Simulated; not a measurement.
**Data sheet: GaNi (DFT)**

GaNi:
Space group Pm-3m (No. 221); a = 2.873 Å, b = 2.873 Å, c = 2.873 Å, α = 90.00°, β = 90.00°, γ = 90.00°

```tsv
atom	site	symmetry	x	y	z
Ga	1a	m-3m	0.0000	0.0000	0.0000
Ni	1b	m-3m	0.5000	0.5000	0.5000
```

Space group Pm-3m (No. 221), CsCl type; conventional cell a = b = c = 2.8729 Å, α = β = γ = 90.00°.

Method: plane-wave PAW PBEsol. Geometry: relaxed at this level of theory. Other levels are named where they apply.

**Cell and energy**

| Property | Value |
|---|---|
| Volume per atom | 11.86 Å³ |
| Density | 8.99 g/cm³ |
| Formation energy from the elements (no fitted shifts) | -0.41 eV/atom |

**Electronic structure**

| Item | Value |
|---|---|
| Electronic character | metallic (no gap) |
| Density of states at the Fermi level | 0.43 states/eV per atom (mean over ±0.08 eV) |
| Gap with spin–orbit coupling | none (metallic) |

**Mechanics**

| Item | Result |
|---|---|
| Bulk modulus (Birch–Murnaghan fit) | 176 GPa |
| Pressure derivative B′ | 4.8 |
| Elastic constants (relaxed ions, GPa) | C11 = 198, C12 = 165, C44 = 95.4 |
| Mechanical stability | stable (all eigenvalues of C positive) |
| Hill bulk and shear moduli | 176 and 48.4 GPa |
| Young's modulus | 133 GPa |
| Poisson's ratio | 0.37 |
| Debye temperature from the elastic constants | 342 K |

**Phonons**

| Item | Value |
|---|---|
| Highest zone-centre frequency | 213 cm^-1 |
| Zone-centre stability | no imaginary mode at Γ |

Measured values beside these (the calculation is for a static lattice, so differences also hold thermal and zero-point effects unless the basis says static lattice):

```tsv
quantity	measured	PBEsol	basis and source
ΔH_f (eV/atom)	-0.47	-0.41	room temperature; 298 K; as given in Amanda Wang, Ryan Kingsbury, Matthew McDermott et al., Scientific Reports (2021), doi:10.1038/s41598-021-94550-5
```

The first step of the workflow began from a Materials Project structure, measured or hypothetical; the Crystallography Open Database files this formula in space group No. 221, but the cells were not matched. Whether it is the stable phase at ambient conditions was not checked. The cell was relaxed with PBEsol under the symmetry of its start. No spin polarisation was allowed. As this level gives no gap, shear constants depend on the k-mesh and smearing (Fermi–Dirac, 0.1 eV here). As this level gives no gap, phonon frequencies hold no LO–TO term and depend on the k-mesh and smearing (Fermi–Dirac, 0.1 eV here). The references are the lowest solids computed at this level, not always the standard phases. Scalar-relativistic: spin–orbit coupling is off unless named, which matters more the heavier the elements.

Potentials: the later of the program's two PAW sets.
